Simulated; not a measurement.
# BeMe(NH2) (CH5BeN): one molecule under many settings

How do the results and run time of BeMe(NH2) (CH5BeN) respond when the settings are drawn wide?

Computed with an electronic-structure code, Gaussian basis. Level: the settings change from run to run.

## (1) The molecule

An earlier r2SCAN-D4 in a triple-zeta def2 set relaxation fixed the geometry.

8 atoms, charge 0, spin multiplicity 1.

Atoms are counted from 1 here; the program's logs count them from 0.

Bond lengths: Be1–C2 1.686 Å, Be1–N6 1.508 Å, C2–H3 1.094 Å, C2–H4 1.095 Å, C2–H5 1.096 Å, N6–H7 1.007 Å, N6–H8 1.008 Å. Angles: C2–Be1–N6 179.6°, Be1–C2–H3 112.9°, Be1–C2–H4 112.0°, Be1–C2–H5 111.7°, H3–C2–H4 106.9°, H3–C2–H5 106.8°, H4–C2–H5 106.2°, Be1–N6–H7 125.5°, Be1–N6–H8 125.4°, H7–N6–H8 109.2°.

As a file:

```xyz
8
CH5BeN
Be    0.0044    0.0108   -0.2865
C    -0.0031   -0.0111    1.3998
H     0.0802    0.9874    1.8389
H     0.8211   -0.6074    1.8056
H    -0.9240   -0.4544    1.7945
N     0.0068    0.0212   -1.7949
H     0.8284    0.0247   -2.3780
H    -0.8139    0.0287   -2.3794
```

## (2) r2SCANh/6-31G*

Set apart from the defaults: atoms shaken by 0.15 Å, relativity set to scalar.

File in.yaml:

```yaml
crystal:
  periodic: [false, false, false]
  atoms:
    - {symbol: Be, position_ang: [0.277489, -0.146061, -0.477596]}
    - {symbol: C, position_ang: [0.019479, 0.113473, 1.251109]}
    - {symbol: H, position_ang: [-0.035647, 0.718267, 1.965667]}
    - {symbol: H, position_ang: [0.715035, -0.595170, 2.034334]}
    - {symbol: H, position_ang: [-1.098293, -0.571452, 1.773175]}
    - {symbol: N, position_ang: [0.056402, -0.129313, -1.676675]}
    - {symbol: H, position_ang: [0.360076, -0.378638, -2.492750]}
    - {symbol: H, position_ang: [-0.837154, -0.120592, -2.469545]}
basis:
  gaussian: {orbitals: "6-31G*"}
hamiltonian: {xc: {name: r2SCANh}, pseudopotentials: {relativity: scalar}}
scf: {omitted_lower_state_checks: [starts]}
output: {forces: true}
```

On the command line:

```sh
$ dft run in.yaml --threads 4 --pin off --events-out ev --progress --plain --max-ram 3916MiB
```

What it wrote, shortened:

```text
Functional definition: r2SCANh
  name "r2SCANh"
  cite "Bursch, Neugebauer, Ehlert & Grimme, J. Chem. Phys. 156, 134105 (2022) doi:10.1063/5.0086040"
  cite "Furness, Kaplan, Ning, Perdew & Sun, J. Phys. Chem. Lett. 11, 8208 (2020) doi:10.1021/acs.jpclett.0c02405"
  cite "Furness, Kaplan, Ning, Perdew & Sun, J. Phys. Chem. Lett. 11, 9248 (2020) doi:10.1021/acs.jpclett.0c03077"
  parent r2scan
[...]
578 factors; integrals over basis functions are off by at most 1.2e-3 eV
[...]
mean field -3003.56613958 eV, -110.3790197392 hartree, gradient 2.2e-5 eV, S^2 0.000000; 0 other end points of the search recorded, 0 dependent functions left out
[...]
reference -3003.56614671 eV, -110.3790200013 hartree; 11, 11 occupied and 44, 44 virtual orbitals, 578 factors
Total energy: -3003.56614671 eV, -110.3790200013 hartree
Relativity: scalar
Atom 0 at     0.277489    -0.146061    -0.477596 Å, force     1.641548     0.848675    17.702376 eV/Å
Atom 1 at     0.019479     0.113473     1.251109 Å, force    -0.627176   -10.393625    -1.731671 eV/Å
Atom 2 at    -0.035647     0.718267     1.965667 Å, force    -0.534345     7.258684     5.114764 eV/Å
Atom 3 at     0.715035    -0.595170     2.034334 Å, force    -0.891013     0.906493    -2.550143 eV/Å
Atom 4 at    -1.098293    -0.571452     1.773175 Å, force     2.675802     1.625133    -2.236407 eV/Å
Atom 5 at     0.056402    -0.129313    -1.676675 Å, force    -8.696959     1.197461   -15.178612 eV/Å
Atom 6 at     0.360076    -0.378638    -2.492750 Å, force     5.423835    -2.219417    -5.450935 eV/Å
Atom 7 at    -0.837154    -0.120592    -2.469545 Å, force     1.008308     0.776595     4.330629 eV/Å
Dipole moment:     0.058005    -0.153017    -0.637058 e Å
Checks for a lower state left out: starts
```

Run time: 0.4 s. Hardware: 4 threads of AMD EPYC 9R45, shared host.

Largest force 17.799 eV/Å, dipole 3.16 D.

## (3) wB97M-V/STO-3G

Set apart from the defaults: atoms shaken by 0.08 Å, a grid of angular degree 47.

File in.yaml:

```yaml
crystal:
  periodic: [false, false, false]
  atoms:
    - {symbol: Be, position_ang: [0.052112, 0.088481, -0.199202]}
    - {symbol: C, position_ang: [-0.054421, 0.032004, 1.406038]}
    - {symbol: H, position_ang: [0.106067, 0.835065, 1.786293]}
    - {symbol: H, position_ang: [0.946349, -0.740762, 1.838410]}
    - {symbol: H, position_ang: [-0.869610, -0.504327, 1.843715]}
    - {symbol: N, position_ang: [0.102434, 0.023728, -1.790123]}
    - {symbol: H, position_ang: [0.860266, -0.036127, -2.361787]}
    - {symbol: H, position_ang: [-0.641007, -0.027507, -2.428534]}
basis:
  gaussian: {orbitals: STO-3G, final_grid: {core_spheres: 20, valence_spheres: 16, degree: 47}}
hamiltonian: {xc: {name: wB97M-V}}
scf: {omitted_lower_state_checks: [starts]}
```

The command is unchanged.

What it wrote, shortened:

```text
Functional definition: wB97M-V
  name "wB97M-V"
  cite "Mardirossian & Head-Gordon, J. Chem. Phys. 144, 214110 (2016) doi:10.1063/1.4952647"
  cite "Becke, J. Chem. Phys. 107, 8554 (1997) doi:10.1063/1.475007"
  cite "Vydrov & Van Voorhis, J. Chem. Phys. 133, 244103 (2010) doi:10.1063/1.3521275"
  # Of w^i u^j: cxij and so on, Table III.
[...]
  gx(w, u) = 1 - cx + cx01*u + cx10*w
  gss(w, u) = css00 + css04*u^4 + css10*w + css20*w^2 + css43*w^4*u^3
  gos(w, u) = cos00 + cos10*w + (cos20 + cos21*u)*w^2 + (cos60 + cos61*u)*w^6
[...]
      + integral(e_c_pw_mod_opposite_spin*gos(b97_w_opposite, b97_u_opposite)) + vv10(b, c)
[...]
256 factors; integrals over basis functions are off by at most 7.6e-4 eV
119 factors; integrals over basis functions are off by at most 1.7e-5 eV
[...]
a density is far from that of the atoms, so the factors are made again for it
281 factors; integrals over basis functions are off by at most 3.5e-5 eV
119 factors; integrals over basis functions are off by at most 1.1e-5 eV
mean field -2969.56107433 eV, -109.1293566408 hartree, gradient 1.9e-5 eV, S^2 0.000000; 0 other end points of the search recorded, 0 dependent functions left out
reference -2969.56110389 eV, -109.1293577270 hartree; 11, 11 occupied and 9, 9 virtual orbitals, 281 factors
Total energy: -2969.56110389 eV, -109.1293577270 hartree
Checks for a lower state left out: starts
```

Wall time 0.6 s (4 threads of AMD EPYC 9R45, shared host).

## (4) B2PLYP/6-31G*

Set apart from the defaults: unrestricted orbitals, the search for lower states set to off.

File in.yaml:

```yaml
crystal:
  periodic: [false, false, false]
  atoms:
    - {symbol: Be, position_ang: [0.004399, 0.010837, -0.286510]}
    - {symbol: C, position_ang: [-0.003106, -0.011121, 1.399798]}
    - {symbol: H, position_ang: [0.080235, 0.987420, 1.838894]}
    - {symbol: H, position_ang: [0.821079, -0.607418, 1.805641]}
    - {symbol: H, position_ang: [-0.923958, -0.454352, 1.794514]}
    - {symbol: N, position_ang: [0.006812, 0.021179, -1.794929]}
    - {symbol: H, position_ang: [0.828422, 0.024746, -2.378022]}
    - {symbol: H, position_ang: [-0.813892, 0.028709, -2.379386]}
basis:
  gaussian: {orbitals: "6-31G*"}
magnetization: {spin_polarized: true, initial_magnetization: 0}
hamiltonian: {xc: {name: B2PLYP}}
scf: {lower_state_search: off}
output: {forces: true}
```

Launched as before.

What it wrote, shortened:

```text
Functional definition: B2PLYP
  name "B2PLYP"
  cite "Grimme, J. Chem. Phys. 124, 034108 (2006) doi:10.1063/1.2148954"
  cite "Becke, Phys. Rev. A 38, 3098 (1988) doi:10.1103/PhysRevA.38.3098"
  cite "Lee, Yang & Parr, Phys. Rev. B 37, 785 (1988) doi:10.1103/PhysRevB.37.785"
[...]
577 factors; integrals over basis functions are off by at most 8.6e-4 eV
[...]
mean field -3004.03399855 eV, -110.3962132394 hartree, gradient 2.6e-6 eV, S^2 0.000000; 0 other end points of the search recorded, 0 dependent functions left out
2 core orbitals not correlated: weight in the atoms' cores, before any rotation towards them, 1.000 or more for the frozen orbitals, at most 0.000 for the correlated occupied ones
reference -3004.03412314 eV, -110.3962178178 hartree; 9, 9 occupied and 44, 44 virtual orbitals, 577 factors
second order -11.24378515 eV of doubles, -0.00000000 eV of singles
[...]
Total energy: -3007.06994513 eV, -110.5077822182 hartree
Atom 0 at     0.004399     0.010837    -0.286510 Å, force     0.001836     0.006630    -0.116175 eV/Å
Atom 1 at    -0.003106    -0.011121     1.399798 Å, force    -0.003279    -0.013043     0.077495 eV/Å
Atom 2 at     0.080235     0.987420     1.838894 Å, force     0.004780     0.049243     0.004859 eV/Å
Atom 3 at     0.821079    -0.607418     1.805641 Å, force     0.039513    -0.023991     0.002531 eV/Å
Atom 4 at    -0.923958    -0.454352     1.794514 Å, force    -0.042530    -0.017007     0.003979 eV/Å
Atom 5 at     0.006812     0.021179    -1.794929 Å, force    -0.002873    -0.003281     0.191729 eV/Å
Atom 6 at     0.828422     0.024746    -2.378022 Å, force     0.162433     0.000386    -0.082299 eV/Å
Atom 7 at    -0.813892     0.028709    -2.379386 Å, force    -0.159880     0.001063    -0.082120 eV/Å
Dipole moment:     0.000056     0.000816    -0.254918 e Å
Checks for a lower state left out: starts, cluster_reference, orbital_swaps, neighbouring_geometries, increment
```

Wall time 0.65 s (4 threads of AMD EPYC 9R45, shared host).

Largest force 0.192 eV/Å, dipole 1.22 D, ⟨S²⟩ 0.000.

## (5) The runs in one table

```csv
level,charge,multiplicity,geometry,functions,energy (eV),time
r2SCANh/6-31G*,0,1,shaken,55,-3003.566,0.4 s
wB97M-V/STO-3G,0,1,shaken,20,-2969.561,0.6 s
B2PLYP/6-31G*,0,1,relaxed,55,-3007.070,0.65 s
```

## (6) What came out

```
quantity                  value
    runs                      3
quickest  r2SCANh/6-31G*, 0.4 s
 slowest  B2PLYP/6-31G*, 0.65 s
```

What this shows: The runs differ in state or geometry as well as level, so their energies can't be set against each other. The times lie within a factor of two. At the r2SCAN-D4/def2-TZVP geometry and in the same state, the sound runs without point charges leave forces up to 0.19 eV/Å (B2PLYP/6-31G*), against 17.8 eV/Å where the atoms were moved.
